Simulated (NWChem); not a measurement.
**SVWN5/def2-SVP run of AlCl (aluminium monochloride)**

Aim: a geometry optimisation of AlCl (aluminium monochloride). 

The calculation is run with NWChem 7.3.0.

2 further runs of the same task are left out: 2 set aside as unsound or not needed.

**The experiment to reproduce.**

Huber and Herzberg, Constants of Diatomic Molecules quotes, for the gas: bond length 2.13011 Å; harmonic wavenumber 481.3 cm⁻¹.

The runs below are set against these values where they give the same quantity.

## 1. Starting point

AlCl has 2 atoms, charge 0, and is taken as a singlet. SMILES: `[Al][Cl]`. Geometry: the measured bond length. The run starts from this shape.

Bond lengths: Al1–Cl2 2.130 Å.

## 2. A structure relaxation at SVWN5/def2-SVP

File a.nw:

```
start a
memory total 2200 mb
charge 0

geometry
  Al    0.000000    0.000000    0.000000
  Cl    0.000000    0.000000    2.130113
end

basis spherical bse
  Al library def2-SVP
  Cl library def2-SVP
end

dft
  xc slater vwn_5
  grid fine
  convergence energy 1e-08
  maxiter 100
  mulliken
  print low
end

driver
  tight
  maxiter 40
end

task dft optimize
task dft frequencies
```

Launch:

```sh
$ nwchem a.nw > a.out
```

The log of the run:

```text
[...]
 Group name             C4v
[...]
 d= 0,ls=0.0,diis     1   -699.8861324898 -7.55D+02  3.55D-02  3.80D-01     0.2
[...]
         Total DFT energy =     -699.924353491417
[...]
@    0    -699.92435349  0.0D+00  0.00162  0.00162  0.00000  0.00000      1.1
[...]
         Total DFT energy =     -699.924358450520
[...]
@    1    -699.92435845 -5.0D-06  0.00110  0.00110  0.00105  0.00182      2.1
[...]
         Total DFT energy =   -699.924362641502
[...]
@    2    -699.92436264 -4.2D-06  0.00000  0.00000  0.00221  0.00382      3.6
[...]
         Total DFT energy =     -699.924362641545
[...]
         Total DFT energy =   -699.924362641545
                         DFT ENERGY GRADIENTS
    atom               coordinates                        gradient
                 x          y          z           x          y          z
   1 Al      0.000000   0.000000  -2.286665    0.000000   0.000000   0.000000
   2 Cl      0.000000   0.000000   1.749954    0.000000   0.000000  -0.000000
[...]
@    3    -699.92436264 -4.3D-11  0.00000  0.00000  0.00000  0.00000      4.2
[...]
      Optimization converged
[...]
@    3    -699.92436264 -4.3D-11  0.00000  0.00000  0.00000  0.00000      4.2
[...]
 d= 0,ls=0.0,diis     2   -699.9243626438 -3.87D-12  2.68D-08  8.97D-13     4.5
         Total DFT energy =     -699.924362643784
      One electron energy =    -1081.420437000191
           Coulomb energy =      371.058984057876
    Exchange-Corr. energy =      -44.311701318399
 Nuclear repulsion energy =       54.748791616930
[...]
      Total Density - Mulliken Population Analysis
     ---------------------------------------------
    Atom       Charge   Shell Charges
 -----------   ------   -------------------------------------------------------
    1 Al  13    12.75   2.00  1.99  1.42  0.53  5.90  0.48  0.34  0.09
    2 Cl  17    17.25   2.00  1.98  1.28  0.68  5.92  2.16  3.23  0.01
[...]
 Zero-Point correction to Energy  =    0.710 kcal/mol  (  0.001131 au)
 Thermal correction to Energy     =    2.332 kcal/mol  (  0.003717 au)
 Thermal correction to Enthalpy   =    2.925 kcal/mol  (  0.004661 au)
 Total Entropy                    =   54.334 cal/mol-K
   - Translational                =   38.274 cal/mol-K (mol. weight =  61.9504)
   - Rotational                   =   15.394 cal/mol-K (symmetry #  =        1)
   - Vibrational                  =    0.666 cal/mol-K
 Cv (constant volume heat capacity) =    6.222 cal/mol-K
   - Translational                  =    2.979 cal/mol-K
   - Rotational                     =    1.986 cal/mol-K
   - Vibrational                    =    1.257 cal/mol-K
[...]
 Normal Eigenvalue ||           Projected Infra Red Intensities
  Mode   [cm**-1]  || [atomic units] [(debye/angs)**2] [(KM/mol)] [arbitrary]
 ------ ---------- || -------------- ----------------- ---------- -----------
    1        0.000 ||    0.000363           0.008         0.354       0.225
    2        0.000 ||    0.000363           0.008         0.354       0.225
    3        0.000 ||    0.000280           0.006         0.273       0.174
    4        0.000 ||    0.000280           0.006         0.273       0.174
    5        0.000 ||    0.000000           0.000         0.000       0.000
    6      496.815 ||    0.095461           2.202        93.060      59.203
 ----------------------------------------------------------------------------
[...]
```

Wall time 11 s (1 thread of Intel Xeon Platinum 8488C (Sapphire Rapids), shared host); peak memory 0.12 GiB.

Steps, from the record of the run:

```
step  energy from the first frame kept (eV)
   0                                 0.0000
   1                                -0.0001
   2                                -0.0002
   3                                -0.0002
```

After the run. Bond lengths: Al1–Cl2 2.136 Å.

## 3. Summary of results

At SVWN5/def2-SVP:

| quantity | value |
| --- | --- |
| total energy at the end | -699.92436 Eh |
| bond length | 2.136 Å |
| harmonic wavenumber | 497 cm⁻¹ |
| zero-point energy | 3.0 kJ/mol |
| ideal-gas entropy at 298.15 K (symmetry number 1 as used) | 54.3 cal/(mol K) |

What this shows: At the final geometry: Bond lengths: Al1–Cl2 2.136 Å. The one mode is real, so the shape is a minimum at this level. The optimisation took 4 steps and changed the energy by -0.000 eV. Experiment gives 2.130 Å for the bond length (Huber and Herzberg, Constants of Diatomic Molecules), so the computed value is 0.006 Å (0.3 %) too high. The measured harmonic wavenumber is 481 cm⁻¹ (Huber and Herzberg, Constants of Diatomic Molecules); the computed value is 16 cm⁻¹ (3 %) too high.
